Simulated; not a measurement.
# CHAlP+ (triplet): correlated methods under varied settings

What do other methods and options give for CHAlP+ (triplet) at this geometry, and how long do they take?

Computed with an electronic-structure code, Gaussian basis. Level: the settings change from run to run.

22 further runs of the same task are left out: 1 for a mislabelled method, 9 that didn't finish, 12 set aside as unsound or not needed.

## Step 1: What is computed

The geometry is a PBE0/def2-TZVP stationary point (not a proven minimum) of the parent state, kept for this charge and spin.

4 atoms, charge 1, spin multiplicity 3.

Atoms are counted from 1 here; the program's logs count them from 0.

Bond lengths: Al1–C2 1.972 Å, C2–P3 1.632 Å, P3–H4 1.441 Å. Angles: Al1–C2–P3 164.0°, C2–P3–H4 99.2°.

Geometry (Å):

```xyz
4
CHAlP
Al    0.00000   -0.00273    1.94628
C     0.00000    0.18689   -0.01616
P     0.00000   -0.11063   -1.62058
H     0.00000    1.24591   -2.10723
```

## Step 2: HF/cc-pVDZ

File in.yaml:

```yaml
crystal:
  periodic: [false, false, false]
  atoms:
    - {symbol: Al, position_ang: [0.000000, -0.002732, 1.946277]}
    - {symbol: C, position_ang: [0.000000, 0.186892, -0.016162]}
    - {symbol: P, position_ang: [0.000000, -0.110635, -1.620581]}
    - {symbol: H, position_ang: [0.000000, 1.245911, -2.107227]}
basis:
  gaussian: {orbitals: cc-pVDZ}
total_charge: 1
magnetization: {spin_polarized: false, initial_magnetization: 2}
hamiltonian: {xc: hf}
accuracy: high
output: {forces: true, orbitals: {seedname: orbitals}}
```

Run with:

```
$ dft run in.yaml --threads 1 --pin off --events-out ev --progress --plain --max-ram 2393MiB
```

Standard output:

```text
Functional definition: HF
  name "HF"
  cite "Fock, Z. Phys. 61, 126 (1930) doi:10.1007/BF01340294"
  parent pbe
  exchange = exact_x
  correlation = 0
1161 factors; integrals over basis functions are off by at most 3.2e-9 eV
mean field evaluation 1: about -16885.9386 eV, gradient 3.4e1 eV
mean field evaluation 2: about -16885.9471 eV, gradient 3.4e1 eV
mean field evaluation 4: about -16890.7578 eV, gradient 4.2e0 eV
mean field evaluation 8: about -16891.1136 eV, gradient 2.0e-1 eV
mean field evaluation 16: about -16837.1514 eV, gradient 8.0e1 eV
mean field evaluation 32: about -16889.8831 eV, gradient 7.4e-1 eV
mean field evaluation 64: about -16888.0795 eV, gradient 2.9e0 eV
mean field -16891.11403454 eV, -620.7369915611 hartree, gradient 2.2e-8 eV, S^2 2.000000; 1 other end points of the search recorded, 0 dependent functions left out
the calculation of the forces begins
reference -16891.11403454 eV, -620.7369915611 hartree; 18, 16 occupied and 37, 39 virtual orbitals, 1161 factors
Total energy: -16891.11403454 eV, -620.7369915611 hartree
Atom 0 at     0.000000    -0.002732     1.946277 Å, force     0.000000     0.263453    -2.170272 eV/Å
Atom 1 at     0.000000     0.186892    -0.016162 Å, force    -0.000000    -0.210315     2.485184 eV/Å
Atom 2 at     0.000000    -0.110635    -1.620581 Å, force    -0.000000     0.257215    -0.497778 eV/Å
Atom 3 at     0.000000     1.245911    -2.107227 Å, force     0.000000    -0.310353     0.182866 eV/Å
Dipole moment:    -0.000000     0.053056     1.369424 e Å
```

It took 1.3 s on 1 thread of AMD EPYC 9R45, shared host.

## Step 3: HF/cc-pVDZ

in.yaml: that of step 2 with these lines changed.

```diff
@@ -10,5 +10,5 @@
 total_charge: 1
-magnetization: {spin_polarized: false, initial_magnetization: 2}
+magnetization: {spin_polarized: true, initial_magnetization: 2}
 hamiltonian: {xc: hf}
 accuracy: high
-output: {forces: true, orbitals: {seedname: orbitals}}
+output: {orbitals: {seedname: orbitals}}
```

Same command.

Standard output:

```text
Functional definition: HF
  name "HF"
  cite "Fock, Z. Phys. 61, 126 (1930) doi:10.1007/BF01340294"
  parent pbe
  exchange = exact_x
  correlation = 0
1161 factors; integrals over basis functions are off by at most 3.2e-9 eV
mean field evaluation 1: about -16885.7120 eV, gradient 2.8e1 eV
mean field evaluation 2: about -16885.7204 eV, gradient 2.8e1 eV
mean field evaluation 4: about -16890.9422 eV, gradient 3.6e0 eV
mean field evaluation 8: about -16891.3772 eV, gradient 7.3e-1 eV
mean field evaluation 16: about -16891.5234 eV, gradient 6.2e-3 eV
mean field evaluation 32: about -16889.4059 eV, gradient 8.1e-1 eV
mean field evaluation 64: about -16885.7172 eV, gradient 2.8e1 eV
mean field evaluation 96: about -16891.3488 eV, gradient 1.9e0 eV
mean field -16891.52335544 eV, -620.7520338267 hartree, gradient 4.0e-8 eV, S^2 2.407134; 3 other end points of the search recorded, 0 dependent functions left out
reference -16891.52335544 eV, -620.7520338267 hartree; 18, 16 occupied and 37, 39 virtual orbitals, 1161 factors
Total energy: -16891.52335544 eV, -620.7520338267 hartree
```

Run time: 1.4 s. Hardware: 1 thread of AMD EPYC 9R45, shared host.

From the report: ⟨S²⟩ of the determinant 2.407 (pure triplet: 2.00).

## Step 4: BCCD on UHF/6-31G

in.yaml: that of step 3 with these lines changed.

```diff
@@ -8,7 +8,7 @@
 basis:
-  gaussian: {orbitals: cc-pVDZ}
+  gaussian: {orbitals: 6-31G}
 total_charge: 1
 magnetization: {spin_polarized: true, initial_magnetization: 2}
-hamiltonian: {xc: hf}
-accuracy: high
-output: {orbitals: {seedname: orbitals}}
+correlation: {method: bccd, electrons: outside_noble_gas}
+scf: {lower_state_search: off}
+output: {forces: true}
```

The command is unchanged.

Standard output:

```text
Functional definition: HF
  name "HF"
  cite "Fock, Z. Phys. 61, 126 (1930) doi:10.1007/BF01340294"
  parent pbe
  exchange = exact_x
  correlation = 0
these checks for a lower state are left out or cut short: starts, cluster_reference, orbital_swaps, neighbouring_geometries, increment
437 factors; integrals over basis functions are off by at most 2.5e-4 eV
mean field evaluation 1: about -16883.7274 eV, gradient 2.5e1 eV
mean field evaluation 2: about -16883.7350 eV, gradient 2.5e1 eV
mean field evaluation 4: about -16888.1539 eV, gradient 3.2e0 eV
mean field evaluation 8: about -16888.6018 eV, gradient 9.4e-1 eV
mean field evaluation 16: about -16888.7851 eV, gradient 1.6e-6 eV
mean field -16888.78509667 eV, -620.6514046730 hartree, gradient 7.5e-6 eV, S^2 2.472498; 0 other end points of the search recorded, 0 dependent functions left out
11 core orbitals not correlated: weight in the atoms' cores, before any rotation towards them, 1.000 or more for the frozen orbitals, at most 0.000 for the correlated occupied ones
reference -16888.78509667 eV, -620.6514046730 hartree; 7, 5 occupied and 19, 21 virtual orbitals, 437 factors
second order -3.38165901 eV of doubles, -0.00000000 eV of singles
cycle   1  -3.87078095 eV  change   -4.9e-1 eV  update   1.2e-1
cycle   2  -4.31254437 eV  change   -4.4e-1 eV  update   6.9e-2
cycle   3  -4.52303738 eV  change   -2.1e-1 eV  update   5.2e-2
cycle   4  -4.53947953 eV  change   -1.6e-2 eV  update   3.5e-2
cycle   5  -4.56268230 eV  change   -2.3e-2 eV  update   2.3e-2
cycle   6  -4.55377741 eV  change    8.9e-3 eV  update   1.1e-2
cycle   7  -4.54211532 eV  change    1.2e-2 eV  update   4.1e-3
cycle   8  -4.53941265 eV  change    2.7e-3 eV  update   2.0e-3
cycle   9  -4.54049650 eV  change   -1.1e-3 eV  update   9.4e-4
cycle  10  -4.53802960 eV  change    2.5e-3 eV  update   4.9e-4
cycle  11  -4.53921335 eV  change   -1.2e-3 eV  update   2.8e-4
cycle  12  -4.53853798 eV  change    6.8e-4 eV  update   1.6e-4
cycle  13  -4.53873212 eV  change   -1.9e-4 eV  update   9.1e-5
cycle  14  -4.53885650 eV  change   -1.2e-4 eV  update   4.0e-5
cycle  15  -4.53881764 eV  change    3.9e-5 eV  update   2.0e-5
cycle  16  -4.53881420 eV  change    3.4e-6 eV  update   9.2e-6
cycle  17  -4.53880981 eV  change    4.4e-6 eV  update   4.7e-6
cycle  18  -4.53881018 eV  change   -3.6e-7 eV  update   2.7e-6
cycle  19  -4.53880937 eV  change    8.0e-7 eV  update   1.3e-6
cycle  20  -4.53880783 eV  change    1.5e-6 eV  update   7.4e-7
the calculation of the forces begins
Total energy: -16893.32390450 eV, -620.8182027841 hartree
Atom 0 at     0.000000    -0.002732     1.946277 Å, force    -0.000000     0.101598    -0.807479 eV/Å
Atom 1 at     0.000000     0.186892    -0.016162 Å, force    -0.000000     0.261023     3.309642 eV/Å
Atom 2 at     0.000000    -0.110635    -1.620581 Å, force    -0.000000    -0.902093    -2.222823 eV/Å
Atom 3 at     0.000000     1.245911    -2.107227 Å, force     0.000000     0.539473    -0.279340 eV/Å
Dipole moment:     0.000000     0.097849     1.176586 e Å
Checks for a lower state left out: starts, cluster_reference, orbital_swaps, neighbouring_geometries, increment
```

It took 1.1 s on 1 thread of AMD EPYC 9R45, shared host.

From the report: ⟨S²⟩ of the determinant 2.472 (pure triplet: 2.00); correlation -4.5388 eV; largest double amplitude 0.10.

## Step 5: HF/cc-pVDZ

in.yaml: that of step 4 with these lines changed.

```diff
@@ -8,7 +8,7 @@
 basis:
-  gaussian: {orbitals: 6-31G}
+  gaussian: {orbitals: cc-pVDZ}
 total_charge: 1
-magnetization: {spin_polarized: true, initial_magnetization: 2}
-correlation: {method: bccd, electrons: outside_noble_gas}
+magnetization: {spin_polarized: false, initial_magnetization: 2}
+hamiltonian: {xc: hf}
 scf: {lower_state_search: off}
-output: {forces: true}
+output: {orbitals: {seedname: orbitals}}
```

The command is unchanged.

Standard output:

```text
Functional definition: HF
  name "HF"
  cite "Fock, Z. Phys. 61, 126 (1930) doi:10.1007/BF01340294"
  parent pbe
  exchange = exact_x
  correlation = 0
these checks for a lower state are left out or cut short: stability, starts, cluster_reference, orbital_swaps, neighbouring_geometries, increment
550 factors; integrals over basis functions are off by at most 1.4e-3 eV
mean field evaluation 1: about -16885.9397 eV, gradient 3.4e1 eV
mean field evaluation 2: about -16885.9469 eV, gradient 3.4e1 eV
mean field evaluation 4: about -16890.7578 eV, gradient 4.2e0 eV
mean field evaluation 8: about -16891.1135 eV, gradient 2.0e-1 eV
mean field -16891.11397024 eV, -620.7369891982 hartree, gradient 2.7e-6 eV, S^2 2.000000; 0 other end points of the search recorded, 0 dependent functions left out
reference -16891.11397024 eV, -620.7369891982 hartree; 18, 16 occupied and 37, 39 virtual orbitals, 550 factors
Total energy: -16891.11397024 eV, -620.7369891982 hartree
Checks for a lower state left out: stability, starts, cluster_reference, orbital_swaps, neighbouring_geometries, increment
```

It took 0.24 s on 1 thread of AMD EPYC 9R45, shared host.

## Step 6: CCSD on ROHF/cc-pVDZ

in.yaml: that of step 5 with these lines changed.

```diff
@@ -11,4 +11,3 @@
 magnetization: {spin_polarized: false, initial_magnetization: 2}
-hamiltonian: {xc: hf}
-scf: {lower_state_search: off}
-output: {orbitals: {seedname: orbitals}}
+correlation: {method: ccsd, electrons: outside_noble_gas}
+output: {forces: true}
```

Same command.

Standard output:

```text
Functional definition: HF
  name "HF"
  cite "Fock, Z. Phys. 61, 126 (1930) doi:10.1007/BF01340294"
  parent pbe
  exchange = exact_x
  correlation = 0
550 factors; integrals over basis functions are off by at most 1.4e-3 eV
mean field evaluation 1: about -16885.9397 eV, gradient 3.4e1 eV
mean field evaluation 2: about -16885.9469 eV, gradient 3.4e1 eV
mean field evaluation 4: about -16890.7578 eV, gradient 4.2e0 eV
mean field evaluation 8: about -16891.1135 eV, gradient 2.0e-1 eV
mean field evaluation 16: about -16890.7519 eV, gradient 4.2e0 eV
mean field evaluation 32: about -16881.0789 eV, gradient 2.9e1 eV
mean field evaluation 64: about -16889.8893 eV, gradient 4.0e-4 eV
mean field evaluation 96: about -16889.8893 eV, gradient 1.3e-1 eV
mean field evaluation 128: about -16882.5898 eV, gradient 7.6e-2 eV
mean field evaluation 160: about -16889.8829 eV, gradient 7.3e-1 eV
mean field evaluation 192: about -16886.8590 eV, gradient 1.3e0 eV
mean field evaluation 224: about -16889.0530 eV, gradient 7.9e-2 eV
mean field evaluation 256: about -16886.8854 eV, gradient 1.6e0 eV
mean field evaluation 288: about -16887.9394 eV, gradient 2.1e1 eV
mean field evaluation 320: about -16889.0280 eV, gradient 7.7e-1 eV
mean field evaluation 352: about -16888.2627 eV, gradient 1.1e-3 eV
mean field evaluation 384: about -16889.1438 eV, gradient 1.2e0 eV
mean field evaluation 416: about -16889.0192 eV, gradient 4.6e0 eV
mean field evaluation 448: about -16886.5323 eV, gradient 1.2e1 eV
mean field evaluation 480: about -16889.0534 eV, gradient 3.0e-2 eV
mean field evaluation 512: about -16884.2840 eV, gradient 3.1e-1 eV
mean field evaluation 544: about -16887.6194 eV, gradient 7.9e-1 eV
mean field evaluation 576: about -16887.2440 eV, gradient 5.9e0 eV
mean field evaluation 608: about -16882.9650 eV, gradient 7.3e-1 eV
mean field evaluation 640: about -16891.1140 eV, gradient 2.1e-3 eV
mean field evaluation 672: about -16888.2773 eV, gradient 4.3e-2 eV
mean field evaluation 704: about -16888.2614 eV, gradient 3.1e-1 eV
mean field evaluation 736: about -16880.4855 eV, gradient 1.1e1 eV
mean field evaluation 768: about -16887.2334 eV, gradient 4.7e0 eV
mean field evaluation 800: about -16889.8893 eV, gradient 3.1e-2 eV
mean field evaluation 832: about -16889.1892 eV, gradient 1.1e-1 eV
mean field -16891.11397024 eV, -620.7369891982 hartree, gradient 2.7e-6 eV, S^2 2.000000; 13 other end points of the search recorded, 0 dependent functions left out
mean field evaluation 864: about -16891.5225 eV, gradient 9.7e-2 eV
mean field evaluation 896: about -16889.5766 eV, gradient 2.8e-4 eV
mean field evaluation 928: about -16889.0968 eV, gradient 3.4e0 eV
determinant -16891.11397024 eV, -620.7369891982 hartree, with singles and doubles -16898.85402583 eV, -621.0214309944 hartree
determinant -16889.88929068 eV, -620.6919830545 hartree, with singles and doubles -16897.24964332 eV, -620.9624710249 hartree
determinant -16889.19075027 eV, -620.6663121679 hartree, with singles and doubles -16897.05934698 eV, -620.9554777632 hartree
determinant -16889.05350619 eV, -620.6612685407 hartree, with singles and doubles -16896.47662005 eV, -620.9340629438 hartree
determinant -16888.27744875 eV, -620.6327489561 hartree, with singles and doubles -16895.76553917 eV, -620.9079312033 hartree
determinant -16888.26269633 eV, -620.6322068145 hartree, with singles and doubles -16896.53559613 eV, -620.9362302746 hartree
determinant -16887.61677525 eV, -620.6084696527 hartree, with singles and doubles -16895.63799141 eV, -620.9032439096 hartree
11 core orbitals not correlated: weight in the atoms' cores, before any rotation towards them, 1.000 or more for the frozen orbitals, at most 0.000 for the correlated occupied ones
reference -16891.11397024 eV, -620.7369891982 hartree; 7, 5 occupied and 37, 39 virtual orbitals, 550 factors
second order -6.74407829 eV of doubles, -0.09013584 eV of singles
cycle   1  -7.73988884 eV  change    1.7e-4 eV  update   3.4e-3
cycle   2  -7.74147271 eV  change   -1.6e-3 eV  update   2.3e-3
cycle   3  -7.74135294 eV  change    1.2e-4 eV  update   1.5e-3
cycle   4  -7.74169849 eV  change   -3.5e-4 eV  update   6.2e-4
cycle   5  -7.74293555 eV  change   -1.2e-3 eV  update   2.4e-4
cycle   6  -7.74332010 eV  change   -3.8e-4 eV  update   8.3e-5
cycle   7  -7.74331702 eV  change    3.1e-6 eV  update   3.1e-5
cycle   8  -7.74329446 eV  change    2.3e-5 eV  update   1.6e-5
cycle   9  -7.74328940 eV  change    5.1e-6 eV  update   6.8e-6
cycle  10  -7.74329000 eV  change   -6.0e-7 eV  update   3.4e-6
cycle  11  -7.74329090 eV  change   -9.0e-7 eV  update   1.9e-6
cycle  12  -7.74328940 eV  change    1.5e-6 eV  update   9.1e-7
the calculation of the forces begins
Total energy: -16898.85725965 eV, -621.0215498352 hartree
Atom 0 at     0.000000    -0.002732     1.946277 Å, force     0.000000     0.155750    -1.327053 eV/Å
Atom 1 at     0.000000     0.186892    -0.016162 Å, force     0.000000     0.050137     2.367539 eV/Å
Atom 2 at     0.000000    -0.110635    -1.620581 Å, force    -0.000000    -0.269289    -1.072855 eV/Å
Atom 3 at     0.000000     1.245911    -2.107227 Å, force     0.000000     0.063402     0.032369 eV/Å
Dipole moment:    -0.000000     0.046724     1.148285 e Å
```

Wall time 8 s (1 thread of AMD EPYC 9R45, shared host).

From the report: correlation -7.7433 eV; T1 0.049; largest double amplitude 0.09.

## Step 7: CASCI(2,3)/STO-3G

in.yaml: that of step 6 with these lines changed.

```diff
@@ -8,6 +8,6 @@
 basis:
-  gaussian: {orbitals: cc-pVDZ}
+  gaussian: {orbitals: STO-3G}
 total_charge: 1
 magnetization: {spin_polarized: false, initial_magnetization: 2}
-correlation: {method: ccsd, electrons: outside_noble_gas}
-output: {forces: true}
+hamiltonian: {pseudopotentials: {relativity: scalar}}
+correlation: {active_space: {window: {electrons: 2, orbitals: 3}, fixed_orbitals: true}}
```

Same command.

Standard output:

```text
Functional definition: HF
  name "HF"
  cite "Fock, Z. Phys. 61, 126 (1930) doi:10.1007/BF01340294"
  parent pbe
  exchange = exact_x
  correlation = 0
267 factors; integrals over basis functions are off by at most 2.7e-5 eV
mean field evaluation 1: about -16720.9187 eV, gradient 2.0e1 eV
mean field evaluation 2: about -16720.9519 eV, gradient 2.0e1 eV
mean field evaluation 4: about -16723.5218 eV, gradient 2.6e0 eV
mean field evaluation 8: about -16723.7338 eV, gradient 1.3e-1 eV
mean field evaluation 16: about -16719.7042 eV, gradient 8.1e0 eV
mean field evaluation 32: about -16721.6401 eV, gradient 5.9e-5 eV
mean field evaluation 64: about -16723.0968 eV, gradient 3.5e-2 eV
mean field evaluation 96: about -16720.2931 eV, gradient 2.4e1 eV
mean field -16723.73269233 eV, -614.5858406899 hartree, gradient 2.0e-6 eV, S^2 2.000000; 7 other end points of the search recorded, 0 dependent functions left out
reference -16723.73269233 eV, -614.5858406899 hartree; 18, 16 occupied and 6, 8 virtual orbitals, 267 factors
state -16723.73269233 eV, -614.5858406899 hartree
Total energy: -16723.73269233 eV, -614.5858406899 hartree
Relativity: scalar
```

Run time: 0.27 s. Hardware: 1 thread of AMD EPYC 9R45, shared host.

From the report: 5 determinants; active occupations 1.00, 1.00, 0.00. With so small a space the active step adds no correlation: the energy is the mean field's.

[end of part 1 of 2]
